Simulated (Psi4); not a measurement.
# C6H6 (fulvene): PBE0/def2-SVP

What is the vertical singlet–triplet gap of C6H6 (fulvene) at PBE0/def2-SVP? 

The calculation is run with Psi4 1.11.

2 further runs of the same task are left out: 2 set aside as unsound or not needed.

**What was measured.**

NIST CCCBDB quotes, for the gas: dipole moment 0.42 D.

How close the calculation comes is told below.

## (1) Starting point

C6H6: 12 atoms, total charge 0, spin state singlet. SMILES: `C=C1C=CC=C1`. The coordinates come from a PBE0-D4/def2-TZVP relaxation.

Bond lengths: C1–C2 1.336 Å, C2–C3 1.465 Å, C3–C4 1.346 Å, C4–C5 1.466 Å, C2–C6 1.465 Å, C5–C6 1.346 Å, C1–H7 1.084 Å, C1–H8 1.084 Å, C3–H9 1.081 Å, C4–H10 1.082 Å, C5–H11 1.082 Å, C6–H12 1.081 Å. Some angles: C1–C2–C3 126.8°, C1–C2–C6 126.8°, C3–C2–C6 106.3°, C2–C3–C4 107.8°, C3–C4–C5 109.0°, C4–C5–C6 109.0°, C2–C6–C5 107.8°, C2–C1–H7 121.3°, C2–C1–H8 121.3°, C2–C3–H9 124.6°.

## (2) Energy and gradient at PBE0/def2-SVP

Contents of c6h6.in:

```
memory 1600 mb

molecule {
  C     -0.818100    -1.597600     0.906600
  C     -0.269900    -0.537800     0.305500
  C      0.652900     0.430400     0.902600
  C      0.964800     1.337500    -0.041700
  C      0.261500     0.997400    -1.282700
  C     -0.471600    -0.113400    -1.081700
  H     -1.493400    -2.259800     0.376500
  H     -0.605400    -1.830200     1.944100
  H      1.002400     0.394600     1.924400
  H      1.624900     2.186300     0.076600
  H      0.333200     1.561600    -2.202900
  H     -1.104400    -0.624200    -1.793300
  symmetry c1
}

set {
  basis                def2-SVP
  reference            rks
  puream               true
  e_convergence        1e-09
  d_convergence        1e-08
  scf_type             pk
  dft_radial_points    99
  dft_spherical_points 590
}

e_tot, wfn = gradient("pbe0", return_wfn=True)
oeprop(wfn, "QUADRUPOLE", "WIBERG_LOWDIN_INDICES", "LOWDIN_CHARGES", title="PBE0")
print_variables()
```

Launch:

```bash
psi4 -i c6h6.in -o c6h6.out -n 1
```

c6h6.out:

```text
[...]
  Running in c1 symmetry.
[...]
  Nuclear repulsion =  201.663546874712381
[...]
  Multiplicity = 1
[...]
  Nalpha       = 21
  Nbeta        = 21
[...]
    Number of basis functions: 114
[...]
   @RKS iter   1:  -231.41629813483954   -3.79048e-02   6.39475e-03 DIIS/ADIIS
[...]
   @RKS iter  11:  -231.74257222400962   -2.89049e-11   7.82624e-09 DIIS
[...]
    Orbital Energies [Eh]
    ---------------------
    Doubly Occupied:
       1A    -10.254092     2A    -10.245925     3A    -10.232338
       4A    -10.232182     5A    -10.225905     6A    -10.225892
       7A     -0.889118     8A     -0.776249     9A     -0.723339
      10A     -0.645913    11A     -0.556756    12A     -0.544287
      13A     -0.518793    14A     -0.453942    15A     -0.412830
      16A     -0.408360    17A     -0.389331    18A     -0.380647
      19A     -0.357992    20A     -0.274063    21A     -0.232903
[...]
  @RKS Final Energy:  -231.74257222400962
   => Energetics <=
    Nuclear Repulsion Energy =            201.6635468747123809
    One-Electron Energy =                -710.1576160765357599
    Two-Electron Energy =                 302.9047237805980899
    DFT Exchange-Correlation Energy =     -26.1532268027843458
    Empirical Dispersion Energy =           0.0000000000000000
    VV10 Nonlocal Energy =                  0.0000000000000000
    Total Energy =                       -231.7425722240096206
[...]
  -Total Gradient:
     Atom            X                  Y                   Z
    ------   -----------------  -----------------  -----------------
       1        0.001603826224     0.003140078478    -0.001826985633
       2       -0.002206285124    -0.004178987787     0.002313904541
       3        0.001595165509     0.003133039078    -0.001899208710
       4        0.000357333935    -0.001803292616     0.004516419659
       5       -0.003116634835    -0.003505515821    -0.001534999937
       6        0.001788906588     0.003246566426    -0.001572629788
       7        0.004146254945     0.004053415314     0.003239721142
       8       -0.001289050010     0.001407256717    -0.006287617255
       9       -0.002237864807     0.000169074344    -0.006406633000
      10       -0.004124086224    -0.005293135802    -0.000750006708
      11       -0.000429867258    -0.003501337106     0.005738651910
      12        0.003912160485     0.003132566704     0.004469547021
[...]
 Multipole Moments:
 ------------------------------------------------------------------------------------
     Multipole            Electronic (a.u.)      Nuclear  (a.u.)        Total (a.u.)
 ------------------------------------------------------------------------------------
 L = 1.  Multiply by 2.5417464519 to convert [e a0] to [Debye]
 Dipole X            :          0.3793402           -0.4862972           -0.1069570
 Dipole Y            :          0.7341860           -0.9411144           -0.2069284
 Dipole Z            :         -0.4161395            0.5334308            0.1172913
 Magnitude           :                                                    0.2607996
 L = 2.  Multiply by 1.3450342976 to convert [e a0^2] to [Debye ang]
 Quadrupole XX       :       -104.9764560           78.0192084          -26.9572476
 Quadrupole XY       :       -102.8124587          105.5966408            2.7841821
[...]
```

Run time: 46 s. Hardware: 1 thread of Intel Xeon Platinum 8488C (Sapphire Rapids), shared host; peak memory 0.7 GiB.

## (3) The triplet at the same level

Contents of input.in:

```
memory 1600 MB

molecule m {
  0 3
  C     -0.818100    -1.597600     0.906600
  C     -0.269900    -0.537800     0.305500
  C      0.652900     0.430400     0.902600
  C      0.964800     1.337500    -0.041700
  C      0.261500     0.997400    -1.282700
  C     -0.471600    -0.113400    -1.081700
  H     -1.493400    -2.259800     0.376500
  H     -0.605400    -1.830200     1.944100
  H      1.002400     0.394600     1.924400
  H      1.624900     2.186300     0.076600
  H      0.333200     1.561600    -2.202900
  H     -1.104400    -0.624200    -1.793300
  units angstrom
  symmetry c1
}

set {
  reference uks
  puream true
  e_convergence 1e-09
  d_convergence 1e-08
  scf_type pk
  dft_radial_points 99
  dft_spherical_points 590
  maxiter 200
}

e_tot = gradient('pbe0/def2-SVP')
```

Launch:

```bash
psi4 input.in input.out -n 1
```

input.out, shortened:

```text
[...]
  Running in c1 symmetry.
[...]
  Nuclear repulsion =  201.663546874712381
[...]
  Multiplicity = 3
[...]
  Nalpha       = 22
  Nbeta        = 20
[...]
    Number of basis functions: 114
[...]
   @UKS iter   1:  -231.33009685220645    4.82965e-02   6.38296e-03 ADIIS/DIIS
[...]
   @UKS iter  16:  -231.65897003951562   -1.13687e-12   7.34418e-09 DIIS
[...]
   @S^2 Observed:                2.027177175E+00
[...]
  @UKS Final Energy:  -231.65897003951562
   => Energetics <=
    Nuclear Repulsion Energy =            201.6635468747123809
    One-Electron Energy =                -709.9204256011981897
    Two-Electron Energy =                 302.7769716518976111
    DFT Exchange-Correlation Energy =     -26.1790629649274607
    Empirical Dispersion Energy =           0.0000000000000000
    VV10 Nonlocal Energy =                  0.0000000000000000
    Total Energy =                       -231.6589700395156513
[...]
 Multipole Moments:
[...]
  -Total Gradient:
     Atom            X                  Y                   Z
    ------   -----------------  -----------------  -----------------
       1        0.019141836032     0.037020036826    -0.021048649901
       2       -0.015782511873    -0.030416193071     0.017214410725
       3        0.041447677134     0.073735608596    -0.033011035933
       4        0.007065624081    -0.052724195778     0.123398242387
       5       -0.084671965723    -0.097114086089    -0.038393548237
       6        0.032861731850     0.069613304125    -0.048207294963
       7        0.003502721444     0.003694837400     0.002208817474
       8       -0.000717457110     0.001633332841    -0.005180104844
       9       -0.001893063043     0.000750726528    -0.006623571870
      10       -0.003497162724    -0.005388594690     0.001137235676
      11       -0.001603182214    -0.004465635232     0.004451396056
      12        0.004145439874     0.003660254717     0.004054455683
[...]
```

Wall time 86 s (1 thread of Intel Xeon Platinum 8488C (Sapphire Rapids), shared host); peak memory 0.7 GiB.

## (4) Summary of results

At PBE0/def2-SVP:

| quantity | value |
| --- | --- |
| singlet: total energy | -231.74257 Eh |
| singlet: dipole moment | 0.66 D |
| singlet: HOMO energy | -6.34 eV |
| singlet: LUMO energy | -1.82 eV |
| singlet: HOMO–LUMO gap | 4.51 eV |
| singlet: largest force on an atom | 0.349 eV/Å |
| triplet: total energy | -231.65897 Eh |
| triplet: dipole moment | 1.02 D |
| triplet: HOMO energy (highest over α and β) | -4.07 eV |
| triplet: LUMO energy (lowest over α and β) | -4.06 eV |
| triplet: ⟨S²⟩ | 2.027 |
| triplet: largest force on an atom | 6.913 eV/Å |
| vertical energy of the triplet above the singlet | 2.275 eV |

**Reading.** At this shape the triplet lies 2.27 eV (52 kcal/mol) above the singlet. The largest force (singlet) is 0.35 eV/Å: the shape isn't a stationary point for this species at this level. At PBE0/def2-SVP: Experiment gives 0.42 D for the dipole moment (NIST CCCBDB), so the computed value is 0.24 D (58 %) too high.
